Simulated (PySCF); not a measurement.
These are PBE0-D4/def2-TZVP in PySCF values and carry that method's errors.

```python
import json, numpy as np
from pyscf import gto, dft
from fastk import lowrank_exchange
atoms = """
C     -0.000002    -0.000000     0.000071
H      1.072382    -0.129592    -0.002847
H     -0.648415    -0.863917     0.004105
H     -0.423966     0.993510    -0.001329
"""
def scf(charge, spin, dm0=None):
    mol = gto.M(atom=atoms, basis='def2-tzvp', ecp={}, charge=charge, spin=spin, verbose=4, max_memory=5040)
    mf = dft.KS(mol, xc='pbe0').density_fit(auxbasis="def2-universal-jkfit")
    mf.disp = 'd4'
    mf.grids.level = 3
    mf.conv_tol = 1e-8
    mf.max_cycle = 60
    mf.kernel(dm0)
    if not mf.converged:
        mf = mf.newton().run(mf.mo_coeff, mf.mo_occ).undo_soscf()
    return mf
mf = scf(0, 1)
lowrank_exchange(mf)  # same exchange matrices as the stock routine, built faster for response steps
mo, _, stable, _ = mf.stability(return_status=True)
if not stable:
    mf.kernel(mf.make_rdm1(mo, mf.mo_occ))
e, occ = np.ravel(mf.mo_energy), np.ravel(mf.mo_occ)
ev = 27.211386245988
occupied, empty = np.sort(e[occ > 0]) * ev, np.sort(e[occ == 0]) * ev
print("highest occupied levels (eV):", np.round(occupied[-6:], 3))
print("lowest empty levels (eV):", np.round(empty[:6], 3))
res = dict(converged=bool(mf.converged), energy=mf.e_tot, dispersion=float(mf.get_dispersion()) if mf.do_disp() else 0.0, nlc=bool(mf.do_nlc()), nao=mf.mol.nao, cycles=mf.cycles,
           occupied=occupied[-8:].tolist(), empty=empty[:8].tolist(), dipole=mf.dip_moment().tolist(), s2=float(mf.spin_square()[0]),
           mulliken=mf.mulliken_pop(verbose=3)[1].tolist(), meta_lowdin=mf.mulliken_meta(verbose=3)[1].tolist())
res["spin_pop"] = mf.mulliken_spin_pop(verbose=3)[1].tolist()
json.dump(res, open("result.json", "w"))
```

Output (fastk is a local helper that only speeds up exchange builds; the second block of atomic charges is the meta-Löwdin one):

```
nuclear repulsion = 9.66659267338165
number of shells = 23
number of NR pGTOs = 70
number of NR cGTOs = 49
basis = def2-tzvp
ecp = {}

******** <class 'pyscf.df.df_jk.DFUKS'> ********
method = DFUKS
initial guess = minao
damping factor = 0
level_shift factor = 0
DIIS = <class 'pyscf.scf.diis.CDIIS'>
diis_start_cycle = 1
diis_space = 8
diis_damp = 0
SCF conv_tol = 1e-08
SCF conv_tol_grad = None
SCF max_cycles = 60
direct_scf = False
number electrons alpha = 5  beta = 4
XC library pyscf.dft.libxc version 7.1.2
    S. Lehtola, C. Steigemann, M. J. T. Oliveira, and M. A. L. Marques,  SoftwareX 7, 1–5 (2018)
XC functionals = pbe0
    C. Adamo and V. Barone,  J. Chem. Phys. 110, 6158 (1999)
    M. Ernzerhof and G. E. Scuseria,  J. Chem. Phys. 110, 5029 (1999)
radial grids:
    Treutler-Ahlrichs [JCP 102, 346 (1995); DOI:10.1063/1.469408] (M4) radial grids

becke partition: Becke, JCP 88, 2547 (1988); DOI:10.1063/1.454033
grids dens level: 3
symmetrized grids: False
small_rho_cutoff = 0
tot grids = 43544
******** <class 'pyscf.df.df.DF'> ********
auxbasis = def2-universal-jkfit
Calc dispersion correction with DFTD4.
Parameters: xc=pbe0, atm=True
init E= -39.6094246089609
  alpha nocc = 5  HOMO = -0.203113010624143  LUMO = 0.0450830258994124
  beta  nocc = 4  HOMO = -0.458710395812247  LUMO = -0.203113010624143

WARN: HOMO -0.203113010624143 >= LUMO -0.203113010624143

cycle= 1 E= -39.7918716562485  delta_E= -0.182  |g|= 0.115  |ddm|= 0.818
  alpha nocc = 5  HOMO = -0.21620535918337  LUMO = 0.0903497813634573
  beta  nocc = 4  HOMO = -0.398320973340571  LUMO = -0.0355703215771577
  HOMO = -0.216205359183  LUMO = -0.0355703215772  gap/eV = 4.91533
cycle= 2 E= -39.7949862203964  delta_E= -0.00311  |g|= 0.0914  |ddm|= 0.124
  alpha nocc = 5  HOMO = -0.251436008019898  LUMO = 0.0816071261454248
  beta  nocc = 4  HOMO = -0.426631787041679  LUMO = -0.062365043162778
  HOMO = -0.25143600802  LUMO = -0.0623650431628  gap/eV = 5.14488
cycle= 3 E= -39.7994036671555  delta_E= -0.00442  |g|= 0.0133  |ddm|= 0.0657
  alpha nocc = 5  HOMO = -0.250080411922294  LUMO = 0.0829117706206901
  beta  nocc = 4  HOMO = -0.424016597291378  LUMO = -0.0558786908339499
  HOMO = -0.250080411922  LUMO = -0.0558786908339  gap/eV = 5.28450
cycle= 4 E= -39.7995306567193  delta_E= -0.000127  |g|= 0.00203  |ddm|= 0.0114
  alpha nocc = 5  HOMO = -0.250091415493497  LUMO = 0.0830778223822577
  beta  nocc = 4  HOMO = -0.423518929670219  LUMO = -0.0549459997942314
  HOMO = -0.250091415493  LUMO = -0.0549459997942  gap/eV = 5.31018
cycle= 5 E= -39.7995370611376  delta_E= -6.4e-06  |g|= 0.00047  |ddm|= 0.0035
  alpha nocc = 5  HOMO = -0.250193236394377  LUMO = 0.0830254974321747
  beta  nocc = 4  HOMO = -0.423547803746924  LUMO = -0.0549649749806171
  HOMO = -0.250193236394  LUMO = -0.0549649749806  gap/eV = 5.31243
cycle= 6 E= -39.7995374132234  delta_E= -3.52e-07  |g|= 3.91e-05  |ddm|= 0.000918
  alpha nocc = 5  HOMO = -0.250188016390517  LUMO = 0.083019996086481
  beta  nocc = 4  HOMO = -0.423545702626416  LUMO = -0.0549692089445486
  HOMO = -0.250188016391  LUMO = -0.0549692089445  gap/eV = 5.31217
cycle= 7 E= -39.7995374158072  delta_E= -2.58e-09  |g|= 3.24e-06  |ddm|= 9.45e-05
  alpha nocc = 5  HOMO = -0.250188809714007  LUMO = 0.0830192471117819
  beta  nocc = 4  HOMO = -0.423547206828547  LUMO = -0.0549703324938093
  HOMO = -0.250188809714  LUMO = -0.0549703324938  gap/eV = 5.31217
Extra cycle  E= -39.7995374158193  delta_E= -1.21e-11  |g|= 1.27e-06  |ddm|= 5.9e-06
converged SCF energy = -39.7995374158193  <S^2> = 0.7546533  2S+1 = 2.0046479
uhf_internal: lowest eigs of H = [0.49093284 0.49095249 0.49422354]
<class 'pyscf.df.df_jk.DFUKS'> wavefunction is stable in the internal stability analysis
highest occupied levels (eV): [-18.045 -11.811 -11.811 -11.525 -11.525  -6.808]
lowest empty levels (eV): [-1.496  1.959  2.259  3.674  3.674  3.781]
Calc dispersion correction with DFTD4.
Parameters: xc=pbe0, atm=True
Dipole moment(X, Y, Z, Debye):  0.00000,  0.00000, -0.00021
 ** Mulliken atomic charges   ( Nelec_alpha | Nelec_beta ) **
charge of  0C =     -0.42383  (     3.77899      2.64484 )
charge of  1H =      0.14127  (     0.40700      0.45172 )
charge of  2H =      0.14128  (     0.40700      0.45172 )
charge of  3H =      0.14128  (     0.40700      0.45172 )
 ** Mulliken pop alpha/beta on meta-lowdin orthogonal AOs **
 ** Mulliken atomic charges   ( Nelec_alpha | Nelec_beta ) **
charge of  0C =     -0.39861  (     3.74425      2.65436 )
charge of  1H =      0.13287  (     0.41858      0.44855 )
charge of  2H =      0.13287  (     0.41858      0.44855 )
charge of  3H =      0.13287  (     0.41858      0.44855 )
 ** Mulliken Spin Density (per atom)  **
spin density of  0 C =      1.13415
spin density of  1 H =     -0.04472
spin density of  2 H =     -0.04472
spin density of  3 H =     -0.04472
```

Cost: about 12 core-seconds (a rough figure).
